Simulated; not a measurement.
# NO+: geometry and frequencies at several levels

Aim: geometry and frequencies at several levels, for NO+, with the cost of each level. Charge +1.

Computed with an electronic-structure code (the levels named in each step, unless a step's input says otherwise).

### Step 1. The structure to begin with

Bond lengths: N1–O2 1.054 Å.

As a file:

```xyz
2

N     0.0000    0.0000   -0.0008
O     0.0000    0.0000    1.0529
```

### Step 2. Frequencies, PBE0-D4/def2-TZVPP

Input file input.yaml:

```yaml
crystal:
  periodic: [false, false, false]
  atoms:
    - { symbol: "N", position_ang: [0.0, 0.0, -0.0008021] }
    - { symbol: O, position_ang: [0.0, 0.0, 1.0528621] }
total_charge: 1
basis:
  gaussian: { orbitals: def2-TZVPP }
hamiltonian:
  xc: pbe0
  dispersion: d4
phonons: {}
```

Started as:

```
$ dft run input.yaml --threads 1 --pin off --max-ram 2560MiB --backend cpu --events-out ev --progress --plain --runs-dir out
```

Further steps of the session: Relaxation, PBE-D4/def2-TZVPP; Frequencies, PBE-D4/def2-TZVPP; Relaxation, r2SCAN-D4/def2-TZVPP; Frequencies, r2SCAN-D4/def2-TZVPP; Relaxation, B3LYP-D4/def2-TZVPP; Frequencies, B3LYP-D4/def2-TZVPP; Relaxation, B2PLYP/def2-TZVPP; Frequencies, B2PLYP/def2-TZVPP.

**Question.** What will these runs give? Wanted: N1–O2 at B2PLYP/def2-TZVPP; frequencies at B2PLYP/def2-TZVPP.

**Answer**, as computed:

```
                        quantity      value
      N1–O2 at B2PLYP/def2-TZVPP    1.066 Å
frequencies at B2PLYP/def2-TZVPP  2345 cm⁻¹
```

The N–O distance spreads over 0.013 Å, from B3LYP-D4/def2-TZVPP (shortest) to PBE-D4/def2-TZVPP. The geometry at B2PLYP/def2-TZVPP gives a rotational constant B of 59609 MHz for the commonest isotopes; measured is 59597.1 MHz (“Tentative Detection of the Nitrosylium Ion in Space”, 2014, arxiv:1409.2126), a miss of +0.0 %. The misses by level: PBE-D4/def2-TZVPP -0.7 % (4.8 s); r2SCAN-D4/def2-TZVPP +1.2 % (7.5 s); B3LYP-D4/def2-TZVPP +1.8 % (3.4 s); B2PLYP/def2-TZVPP +0.0 % (12 s). No mode is imaginary, so the geometry is a minimum.

**Sources of the measured values.**

From “Tentative Detection of the Nitrosylium Ion in Space”, 2014, arxiv:1409.2126, for the gas of NO+: rotational constant 59597.1 ± 0.0062 MHz.

Cost: 9 timed runs behind this (inputs of 2 atoms) took 3.5 to 30 s of wall time each (median 7.8 s), on one thread of Arm Neoverse N1. Among them: B3LYP-D4/def2-TZVPP relaxation, 3.5 s; PBE-D4/def2-TZVPP vibrational analysis, 7.2 s; r2SCAN-D4/def2-TZVPP relaxation, 7.5 s; PBE0-D4/def2-TZVPP vibrational analysis, 8.1 s; B2PLYP/def2-TZVPP relaxation, 12 s; B2PLYP/def2-TZVPP vibrational analysis, 30 s. The times give a sense of scale, and aren't a controlled comparison. The hosts were shared with other jobs. The program was a development build.
